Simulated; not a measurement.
## Property card for Cr

Cr:
```yaml
crystal:
  lattice:
    - [2.95909, 0.00000, 0.00000]
    - [0.00000, 2.95909, 0.00000]
    - [0.00000, 0.00000, 2.95909]
  atoms:
    - { symbol: Cr, position: [0.00000, 0.00000, 0.00000], spin: 2.8 }
    - { symbol: Cr, position: [0.50000, 0.50000, 0.50000], spin: -2.8 }
```

Space group Im-3m (No. 229), bcc (W type); conventional cell a = b = c = 2.959 Å, α = β = γ = 90.00°.

Method: r²SCAN in a plane-wave PAW code. The cell and atoms are relaxed at this level. Other levels are named where they apply.

### Cell and energy

| Quantity | Result |
|---|---|
| Volume per atom | 12.96 Å³ |
| Density | 6.66 g/cm³ |

### Electronic structure

| Property | Result |
|---|---|
| Electronic character | metallic (no gap) |
| Density of states at the Fermi level | 0.10 states/eV per atom (mean over ±0.08 eV) |

### Magnetism

| Quantity | Result |
|---|---|
| Magnetic order | antiferromagnetic |
| Net moment | 0.00 μB per atom |

### Mechanics

| Property | Result |
|---|---|
| Bulk modulus (Birch–Murnaghan fit) | 108 GPa |
| Pressure derivative B′ | 4.8 |
| Mechanical stability | stable (all eigenvalues of C positive) |
| Hill bulk and shear moduli | 105 and 121 GPa |
| Young's modulus | 262 GPa |
| Poisson's ratio | 0.08 |
| Debye temperature from the elastic constants | 590 K |

Measured values beside these (the calculation is for a static lattice, so differences also hold thermal and zero-point effects unless the basis says static lattice):

```tsv
quantity	measured	r²SCAN	basis and source
a (Å)	2.877	2.959	static lattice; 0 K; corrected for temperature and zero-point phonon effects; as given in H. Levämäki, M. P. J. Punkkinen, K. Kokko et al., Physical Review B (2014), arXiv:1402.3671
B₀ (GPa)	194	108	static lattice; 0 K; corrected for temperature and zero-point phonon effects; sources disagree; as given in H. Levämäki, M. P. J. Punkkinen, K. Kokko et al., Physical Review B (2014), arXiv:1402.3671
```

The r²SCAN relaxation kept the symmetry of its start, as lowered by the spin order. The final state is antiferromagnetic, chosen from 3 collinear starts compared on coarse meshes (ties went to the first, and starts can fall back to one state), not a proven ground state. Textbook magnetic order: a spin-density-wave antiferromagnet. Other orbital occupations within this spin state were not tried. For itinerant 3d metals, meta-GGAs of the SCAN family and hybrids are commonly reported to give too large moments. As this level gives no gap, shear constants depend on the k-mesh and smearing (Fermi–Dirac, 0.1 eV here). Point labels and valley counts follow the cell and symmetry of the run, lower than the named group.

Potentials: the later of the program's two PAW sets.
